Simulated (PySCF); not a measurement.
# USVWN5/cc-pVTZ run of MgH (SMILES [MgH])

Aim: the energy change on altering one bond length of MgH at USVWN5/cc-pVTZ, from 2 runs. Input form: a Python script.

Program for the calculation: PySCF 2.14.0.

2 further runs of the same task are left out: 2 set aside as unsound or not needed.

## 1. The structure to begin with

The species is MgH (2 atoms), meant as a doublet with charge 0. SMILES: `[MgH]`. The shape is that of a PBE0-D4/def2-TZVP optimisation.

Bond lengths: Mg1–H2 1.743 Å.

## 2. A single-point energy at USVWN5/cc-pVTZ

input.py

```python
# [MgH]
from pyscf import gto, dft

mol = gto.Mole()
mol.atom = '''
Mg  -0.742670   0.243830  -0.385720
H    0.742670  -0.243830   0.385720
'''
mol.spin = 1
mol.basis = 'cc-pvtz'
mol.verbose = 4
mol.charge = 0
mol.max_memory = 1860
mol.build()

calc0 = dft.UKS(mol, xc='svwn')
calc0.grids.level = 5
calc0.conv_tol = 1e-10
calc0.kernel()
if not calc0.converged:
    calc0 = calc0.newton().run(calc0.mo_coeff, calc0.mo_occ)

energy = calc0.e_tot
print(f'total energy: {energy:.8f} hartree')
```

Launch:

```
$ OMP_NUM_THREADS=1 python input.py
```

The program printed:

```text
PySCF version 2.14.0

[INPUT] num. atoms = 2
[INPUT] num. electrons = 13
[INPUT] charge = 0
[INPUT] spin (= nelec alpha-beta = 2S) = 1
[INPUT] symmetry False subgroup None
[INPUT] Mole.unit = angstrom
[INPUT] Symbol           X                Y                Z      unit          X                Y                Z       unit  Magmom
[INPUT]  1 Mg    -0.742670000000   0.243830000000  -0.385720000000 AA   -1.403442900931   0.460771920953  -0.728905160767 Bohr   0.0
[INPUT]  2 H      0.742670000000  -0.243830000000   0.385720000000 AA    1.403442900931  -0.460771920953   0.728905160767 Bohr   0.0

nuclear repulsion = 3.64254651376145
number of shells = 15
number of NR pGTOs = 78
number of NR cGTOs = 48
basis = cc-pvtz
ecp = {}

******** <class 'pyscf.dft.uks.UKS'> ********
method = UKS
initial guess = minao
damping factor = 0
level_shift factor = 0
DIIS = <class 'pyscf.scf.diis.CDIIS'>
diis_start_cycle = 1
diis_space = 8
diis_damp = 0
SCF conv_tol = 1e-10
SCF conv_tol_grad = None
SCF max_cycles = 50
direct_scf = True
direct_scf_tol = 1e-13
number electrons alpha = 7  beta = 6
XC library pyscf.dft.libxc version 7.0.0
    S. Lehtola, C. Steigemann, M. J.T. Oliveira, and M. A.L. Marques.,  SoftwareX 7, 1–5 (2018)
XC functionals = svwn
    P. A. M. Dirac.,  Math. Proc. Cambridge Philos. Soc. 26, 376 (1930)
    F. Bloch.,  Z. Phys. 57, 545 (1929)
    S. H. Vosko, L. Wilk, and M. Nusair.,  Can. J. Phys. 58, 1200 (1980)
radial grids:
    Treutler-Ahlrichs [JCP 102, 346 (1995); DOI:10.1063/1.469408] (M4) radial grids

becke partition: Becke, JCP 88, 2547 (1988); DOI:10.1063/1.454033
pruning grids: <function nwchem_prune>
grids dens level: 5
symmetrized grids: False
atomic radii adjust function: <function treutler_atomic_radii_adjust>
small_rho_cutoff = 0
Set gradient conv threshold to 1e-05
tot grids = 65184
init E= -199.61262331098
[... the frontier-level lines of each cycle are left out ...]

cycle= 1 E= -199.64884320286  delta_E= -0.0362  |g|= 0.122  |ddm|= 0.705
cycle= 2 E= -199.631964879289  delta_E= 0.0169  |g|= 0.147  |ddm|= 0.431
cycle= 3 E= -199.665128951949  delta_E= -0.0332  |g|= 0.0157  |ddm|= 0.253
cycle= 4 E= -199.665527385597  delta_E= -0.000398  |g|= 0.00287  |ddm|= 0.0371
cycle= 5 E= -199.665535018622  delta_E= -7.63e-06  |g|= 0.000341  |ddm|= 0.00472
cycle= 6 E= -199.665535191841  delta_E= -1.73e-07  |g|= 4.1e-05  |ddm|= 0.000865
cycle= 7 E= -199.665535194393  delta_E= -2.55e-09  |g|= 9.47e-06  |ddm|= 8.4e-05
cycle= 8 E= -199.665535194549  delta_E= -1.56e-10  |g|= 2.25e-06  |ddm|= 2.7e-05
cycle= 9 E= -199.665535194559  delta_E= -9.18e-12  |g|= 3.24e-07  |ddm|= 5.39e-06
Extra cycle  E= -199.665535194558  delta_E= 3.69e-13  |g|= 3.41e-07  |ddm|= 1.11e-06
converged SCF energy = -199.665535194558  <S^2> = 0.75149723  2S+1 = 2.0014967
total energy: -199.66553519 hartree
```

Wall time 1.9 s (1 thread of Arm Neoverse V2, shared host); peak memory 0.17 GiB.

## 3. The distorted shape at the same level

job.py

```python
from pyscf import gto, dft

mol = gto.Mole()
mol.atom = '''
Mg    -1.824446     0.598994    -0.947562
H      1.403443    -0.460772     0.728905
'''
mol.spin = 1
mol.verbose = 3
mol.basis = 'cc-pvtz'
mol.max_memory = 1860
mol.unit = 'bohr'
mol.build()

myscf = dft.UKS(mol)
myscf.xc = 'svwn'
myscf.grids.level = 5
myscf.conv_tol = 1e-10
myscf.kernel()
if not myscf.converged:
    myscf = myscf.newton().run(myscf.mo_coeff, myscf.mo_occ)

e_tot = myscf.e_tot
print(f'total energy: {e_tot:.8f} hartree')
```

Launch:

```
$ OMP_NUM_THREADS=1 python job.py
```

The program printed:

```text
converged SCF energy = -199.659647980137  <S^2> = 0.75325307  2S+1 = 2.0032504
total energy: -199.65964798 hartree
```

Wall time 2.1 s (1 thread of Arm Neoverse V2, shared host); peak memory 0.17 GiB.

## 4. Outcome

Level: USVWN5/cc-pVTZ.

```
                                                          quantity          value
                                         first shape: total energy  -199.66554 Eh
                                        first shape: dipole moment         1.13 D
                   first shape: HOMO energy (highest over α and β)       -4.07 eV
                    first shape: LUMO energy (lowest over α and β)       -3.04 eV
                                                 first shape: ⟨S²⟩          0.751
                                     distorted shape: total energy  -199.65965 Eh
                                    distorted shape: dipole moment         1.67 D
               distorted shape: HOMO energy (highest over α and β)       -4.28 eV
                distorted shape: LUMO energy (lowest over α and β)       -3.27 eV
                                             distorted shape: ⟨S²⟩          0.753
energy change with the Mg1–H2 bond stretched from 1.743 to 2.005 Å       0.160 eV
```

With the Mg1–H2 bond stretched from 1.743 to 2.005 Å the energy rises by 0.16 eV (3.7 kcal/mol). The first shape isn't relaxed at this level, so the change isn't measured from a minimum.
